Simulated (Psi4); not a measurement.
**SVWN5/aug-cc-pVTZ run of H2O (water)**

Aim: the vertical singlet–triplet gap of H2O (water) at SVWN5/aug-cc-pVTZ, from 2 runs. 

The results are computed with Psi4 1.11.

1 further run of the same task is left out (it didn't finish).

**What was measured.**

NIST CCCBDB quotes, for the gas: dipole moment 1.85 D.

The results are compared with them further down.

### 1 Starting point

H2O: 3 atoms, total charge 0, spin state singlet. As SMILES, `O`. The coordinates come from a PBE0-D4/def2-TZVP relaxation.

Bond lengths: O1–H2 0.960 Å, O1–H3 0.960 Å. Angles: H2–O1–H3 105.1°.

### 2 Energy and gradient at SVWN5/aug-cc-pVTZ

File h2o.in:

```
memory 1600 MB

molecule {
  0 1
  O
  H 1 0.959561
  H 1 0.959519 2 105.05009
  symmetry c1
  no_reorient
  no_com
}

set {
  basis                aug-cc-pVTZ
  puream               true
  e_convergence        1e-09
  d_convergence        1e-08
  scf_type             pk
  dft_radial_points    99
  dft_spherical_points 590
}

e, wfn = gradient("scf", dft_functional={"name": "SVWN5", "x_functionals": {"LDA_X": {}}, "c_functionals": {"LDA_C_VWN": {}}}, return_wfn=True)
oeprop(wfn, "WIBERG_LOWDIN_INDICES", "QUADRUPOLE", "MAYER_INDICES")
```

On the command line:

```sh
psi4 -n 1 h2o.in h2o.out
```

h2o.out:

```text
[...]
  Running in c1 symmetry.
[...]
  Nuclear repulsion =    9.171301060888933
[...]
  Multiplicity = 1
[...]
  Nalpha       = 5
  Nbeta        = 5
[...]
    Number of basis functions: 92
[...]
   @RKS iter   1:   -75.67680532435071   -1.00096e-01   8.93743e-03 DIIS/ADIIS
[...]
   @RKS iter   9:   -75.90545169046426   -3.55129e-11   3.04375e-09 DIIS
[...]
    Orbital Energies [Eh]
    ---------------------
    Doubly Occupied:
       1A    -18.612634     2A     -0.926083     3A     -0.488290
       4A     -0.344835     5A     -0.271710
[...]
  @RKS Final Energy:   -75.90545169046426
   => Energetics <=
    Nuclear Repulsion Energy =              9.1713010608889327
    One-Electron Energy =                -122.9025499182614993
    Two-Electron Energy =                  46.5594700660599230
    DFT Exchange-Correlation Energy =      -8.7336728991516122
    Empirical Dispersion Energy =           0.0000000000000000
    VV10 Nonlocal Energy =                  0.0000000000000000
    Total Energy =                        -75.9054516904642611
[...]
  -Total Gradient:
     Atom            X                  Y                   Z
    ------   -----------------  -----------------  -----------------
       1       -0.010628157448    -0.008103529160    -0.000000000000
       2       -0.000584289653     0.011723915101    -0.000000000000
       3        0.011212872234    -0.003620059027    -0.000000000000
[...]
 Multipole Moments:
 ------------------------------------------------------------------------------------
     Multipole            Electronic (a.u.)      Nuclear  (a.u.)        Total (a.u.)
 ------------------------------------------------------------------------------------
 L = 1.  Multiply by 2.5417464519 to convert [e a0] to [Debye]
 Dipole X            :          0.1937322           -0.7711998           -0.5774676
 Dipole Y            :          0.1485385           -0.5912620           -0.4427235
 Dipole Z            :          0.0000000            0.0000000            0.0000000
 Magnitude           :                                                    0.7276489
 L = 2.  Multiply by 1.3450342976 to convert [e a0^2] to [Debye ang]
 Quadrupole XX       :         -7.0668554            2.8189796           -4.2478758
 Quadrupole XY       :          0.3385792           -1.0139113           -0.6753321
[...]
```

Wall time 6 s (1 thread of Intel Xeon 6975P-C (Granite Rapids), shared host); peak memory 0.48 GiB.

### 3 The triplet at the same level

File calc.dat:

```
memory 1.6 GB

molecule geom {
  0 3
  O
  H 1 R2
  H 1 R3 2 A3

  R2 = 0.959561
  R3 = 0.959519
  A3 = 105.05009
  symmetry c1
  no_reorient
  no_com
}

set {
  basis aug-cc-pVTZ
  reference uks
  puream true
  e_convergence 1e-09
  d_convergence 1e-08
  scf_type pk
  dft_radial_points 99
  dft_spherical_points 590
  maxiter 100
}

gradient('scf', dft_functional={"name": "SVWN5", "x_functionals": {"LDA_X": {}}, "c_functionals": {"LDA_C_VWN": {}}})
print_variables()
```

On the command line:

```sh
psi4 calc.dat calc.out -n 1
```

calc.out:

```text
[...]
  Running in c1 symmetry.
[...]
  Nuclear repulsion =    9.171301060888933
[...]
  Multiplicity = 3
[...]
  Nalpha       = 6
  Nbeta        = 4
[...]
    Number of basis functions: 92
[...]
   @UKS iter   1:   -75.59854814177014   -2.18383e-02   3.59232e-03 ADIIS/DIIS
[...]
   @UKS iter   9:   -75.63345837622060   -1.42109e-12   3.69662e-09 DIIS
[...]
   @S^2 Observed:                2.001121711E+00
[...]
    Orbital Energies [Eh]
    ---------------------
    Alpha Occupied:
       1A    -18.866946     2A     -1.142602     3A     -0.667788
       4A     -0.540982     5A     -0.535254     6A     -0.113240
    Alpha Virtual:
       7A     -0.047063     8A      0.012542     9A      0.014096
      10A      0.033881    11A      0.038139    12A      0.084347
      13A      0.093984    14A      0.112593    15A      0.140410
      16A      0.140823    17A      0.239592    18A      0.243179
      19A      0.246182    20A      0.373400    21A      0.399857
      22A      0.450550    23A      0.457321    24A      0.465122
      25A      0.565253    26A      0.569813    27A      0.589007
[...]
  @UKS Final Energy:   -75.63345837622060
   => Energetics <=
    Nuclear Repulsion Energy =              9.1713010608889327
    One-Electron Energy =                -120.8423625869551756
    Two-Electron Energy =                  44.6087469884521113
    DFT Exchange-Correlation Energy =      -8.5711438386064689
    Empirical Dispersion Energy =           0.0000000000000000
    VV10 Nonlocal Energy =                  0.0000000000000000
    Total Energy =                        -75.6334583762206023
[...]
 Multipole Moments:
 ------------------------------------------------------------------------------------
     Multipole            Electronic (a.u.)      Nuclear  (a.u.)        Total (a.u.)
 ------------------------------------------------------------------------------------
 L = 1.  Multiply by 2.5417464519 to convert [e a0] to [Debye]
 Dipole X            :          1.1187308           -0.7711998            0.3475310
 Dipole Y            :          0.8578281           -0.5912620            0.2665662
 Dipole Z            :          0.0000000            0.0000000            0.0000000
 Magnitude           :                                                    0.4379901
[...]
  -Total Gradient:
     Atom            X                  Y                   Z
    ------   -----------------  -----------------  -----------------
       1       -0.089091613514    -0.068273199373    -0.000000000000
       2       -0.002917078520     0.096034354957    -0.000000000000
       3        0.092009123997    -0.027760823505    -0.000000000000
[...]
```

Wall time 8.1 s (1 thread of Intel Xeon 6975P-C (Granite Rapids), shared host); peak memory 0.48 GiB.

### 4 Results

At SVWN5/aug-cc-pVTZ:

```
                                        quantity         value
                           singlet: total energy  -75.90545 Eh
                          singlet: dipole moment        1.85 D
                            singlet: HOMO energy      -7.39 eV
                            singlet: LUMO energy      -0.91 eV
                          singlet: HOMO–LUMO gap       6.48 eV
               singlet: largest force on an atom    0.687 eV/Å
                           triplet: total energy  -75.63346 Eh
                          triplet: dipole moment        1.11 D
     triplet: HOMO energy (highest over α and β)      -3.08 eV
                                   triplet: ⟨S²⟩         2.001
               triplet: largest force on an atom    5.772 eV/Å
vertical energy of the triplet above the singlet      7.401 eV
```

In words: At this shape the triplet lies 7.40 eV (714 kJ/mol) above the singlet. The largest force (singlet) is 0.69 eV/Å: the shape isn't a stationary point for this species at this level. At SVWN5/aug-cc-pVTZ: The measured dipole moment is 1.85 D (NIST CCCBDB); the computed value is within 0.01 D.
